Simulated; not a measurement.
Search for a first-order saddle point of CH₄FNOS, singlet.

in.yaml

```yaml
crystal:
  periodic: [false, false, false]
  atoms:
    - {symbol: H, position_ang: [-0.878033, 0.856386, -1.128083]}
    - {symbol: O, position_ang: [-0.775432, -0.256398, -0.767879]}
    - {symbol: C, position_ang: [0.085538, -0.294737, 0.157472]}
    - {symbol: N, position_ang: [0.361207, -1.475366, 0.717234]}
    - {symbol: S, position_ang: [0.918543, 1.113867, 0.726675]}
    - {symbol: H, position_ang: [0.112924, 1.900240, -0.308395]}
    - {symbol: F, position_ang: [-0.742246, 2.006402, -1.242854]}
    - {symbol: H, position_ang: [1.041756, -1.550614, 1.459241]}
    - {symbol: H, position_ang: [-0.124258, -2.299779, 0.386690]}
basis:
  gaussian: {orbitals: def2-TZVP}
hamiltonian: {xc: pbe0, dispersion: d4}
saddle:
  f_tol: 0.01
  max_steps: 50
  order_check: false
  mode_guess:
    - [-0.0541, 0.5447, -0.1802]
    - [0.0081, -0.1229, 0.0363]
    - [-0.0751, -0.0845, -0.0610]
    - [0.0415, -0.0076, 0.0457]
    - [-0.0536, 0.0756, -0.0740]
    - [0.3848, -0.1610, 0.4457]
    - [-0.3177, -0.2399, -0.2841]
    - [0.0378, -0.0122, 0.0433]
    - [0.0283, 0.0077, 0.0283]
```

An equivalent command:

```bash
dft run in.yaml --threads 4 --pin off --events-out ev --progress --plain
```

What the program printed:

```
Functional definition: PBE0
  name "PBE0"
  cite "Adamo & Barone, J. Chem. Phys. 110, 6158 (1999) doi:10.1063/1.478522"
  cite "Perdew, Burke & Ernzerhof, Phys. Rev. Lett. 77, 3865 (1996) doi:10.1103/PhysRevLett.77.3865"
  parent pbe
  parameter a = 0.25
  parameter kappa = 0.804
  parameter beta = 0.06672455060314922
  exchange = (1 - a)*pbe_x(kappa = kappa, mu = beta*pi^2/3) + a*exact_x
  correlation = pbe_c(beta = beta)
1089 factors; their error is unknown
mean field evaluation 1: about -18177.5063 eV, gradient 6.3e1 eV
mean field evaluation 2: about -18169.8170 eV, gradient 9.0e1 eV
mean field evaluation 4: about -18184.0912 eV, gradient 4.8e0 eV
mean field evaluation 8: about -18184.1319 eV, gradient 3.2e-1 eV
mean field evaluation 16: about -18184.1782 eV, gradient 5.1e-3 eV
mean field -18184.17821945 eV, -668.2562238860 hartree, gradient 1.6e-5 eV, S^2 0.000000; 0 other end points of the search recorded, 0 dependent functions left out
the calculation of the forces begins
reference -18184.17824170 eV, -668.2562247036 hartree; 25, 25 occupied and 160, 160 virtual orbitals, 1089 factors
these checks for a lower state are left out or cut short: stability, starts, cluster_reference, orbital_swaps, neighbouring_geometries, increment
1089 factors; their error is unknown
mean field -18184.17931304 eV, -668.2562640748 hartree, gradient 1.7e-6 eV, S^2 0.000000; 0 other end points of the search recorded, 0 dependent functions left out
the calculation of the forces begins
reference -18184.17933530 eV, -668.2562648927 hartree; 25, 25 occupied and 160, 160 virtual orbitals, 1089 factors
these checks for a lower state are left out or cut short: stability, starts, cluster_reference, orbital_swaps, neighbouring_geometries, increment
1089 factors; their error is unknown
mean field evaluation 32: about -18184.1761 eV, gradient 5.0e-3 eV
mean field -18184.17605055 eV, -668.2561441803 hartree, gradient 1.3e-6 eV, S^2 0.000000; 0 other end points of the search recorded, 0 dependent functions left out
the calculation of the forces begins
reference -18184.17607280 eV, -668.2561449981 hartree; 25, 25 occupied and 160, 160 virtual orbitals, 1089 factors
saddle step   1: F+E_penalty+E_count = -18184.32219079 eV  max|allowed force component| = 2.336e-1 eV/Å  curvature = -7.9180 eV/Å²  mode residual = 5.31e-1 eV/Å²  Δτ_max = 0.0000 Å  (1 rotations, 3 force calls, 74 SCF iters)  cluster: 3 rotations left out, max|force component along them| = 3.244e-8 eV/Å
saddle step   2: F+E_penalty+E_count = -18184.32739885 eV  max|allowed force component| = 2.861e-1 eV/Å  curvature = -8.3061 eV/Å²  mode residual = 1.03e0 eV/Å²  Δτ_max = 0.0177 Å  (1 rotations, 3 force calls, 77 SCF iters)  cluster: 3 rotations left out, max|force component along them| = 2.336e-8 eV/Å
saddle step   3: F+E_penalty+E_count = -18184.32944996 eV  max|allowed force component| = 8.846e-2 eV/Å  curvature = -7.9166 eV/Å²  mode residual = 6.64e-1 eV/Å²  Δτ_max = 0.0151 Å  (1 rotations, 3 force calls, 76 SCF iters)  cluster: 3 rotations left out, max|force component along them| = 2.208e-8 eV/Å
saddle step   4: F+E_penalty+E_count = -18184.33016136 eV  max|allowed force component| = 8.521e-2 eV/Å  curvature = -7.9179 eV/Å²  mode residual = 5.12e-1 eV/Å²  Δτ_max = 0.0055 Å  (1 rotations, 3 force calls, 77 SCF iters)  cluster: 3 rotations left out, max|force component along them| = 2.285e-8 eV/Å
saddle step   5: F+E_penalty+E_count = -18184.33053463 eV  max|allowed force component| = 7.784e-2 eV/Å  curvature = -7.8384 eV/Å²  mode residual = 4.55e-1 eV/Å²  Δτ_max = 0.0035 Å  (1 rotations, 3 force calls, 78 SCF iters)  cluster: 3 rotations left out, max|force component along them| = 2.272e-8 eV/Å
saddle step   6: F+E_penalty+E_count = -18184.33088575 eV  max|allowed force component| = 4.354e-2 eV/Å  curvature = -7.7325 eV/Å²  mode residual = 5.56e-1 eV/Å²  Δτ_max = 0.0044 Å  (1 rotations, 3 force calls, 78 SCF iters)  cluster: 3 rotations left out, max|force component along them| = 2.290e-8 eV/Å
saddle step   7: F+E_penalty+E_count = -18184.33097790 eV  max|allowed force component| = 8.208e-3 eV/Å  curvature = -7.7666 eV/Å² (error put at 0.0115; -7.7780 at half of saddle.amplitude)  mode residual = 4.20e-1 eV/Å²  Δτ_max = 0.0027 Å  (1 rotations, 11 force calls, 257 SCF iters)  cluster: 3 rotations left out, max|force component along them| = 2.331e-8 eV/Å
Total energy: -18184.33100008 eV, -668.2618384705 hartree
Atom 0 at    -0.876081     0.832106    -1.120534 Å, force    -0.001948     0.008208    -0.003924 eV/Å
Atom 1 at    -0.773609    -0.256960    -0.765777 Å, force     0.002176     0.001007     0.002091 eV/Å
Atom 2 at     0.089884    -0.290491     0.161188 Å, force    -0.000171     0.003902    -0.001073 eV/Å
Atom 3 at     0.359507    -1.470528     0.714426 Å, force    -0.000061     0.002394    -0.000402 eV/Å
Atom 4 at     0.915260     1.113437     0.723312 Å, force    -0.002796    -0.004384    -0.001982 eV/Å
Atom 5 at     0.120897     1.897465    -0.299306 Å, force     0.001217    -0.000935     0.001491 eV/Å
Atom 6 at    -0.746042     2.012282    -1.248261 Å, force    -0.000380    -0.008207     0.001438 eV/Å
Atom 7 at     1.034904    -1.549824     1.451687 Å, force     0.004847    -0.000005     0.005074 eV/Å
Atom 8 at    -0.124721    -2.287485     0.383367 Å, force    -0.002885    -0.001980    -0.002713 eV/Å
Dipole moment:     0.261834    -0.889613     0.479601 e Å

[the SCF lines of later steps are left out]
```

Hardware: 4 CPU threads, shared host. Wall time about 54 s.
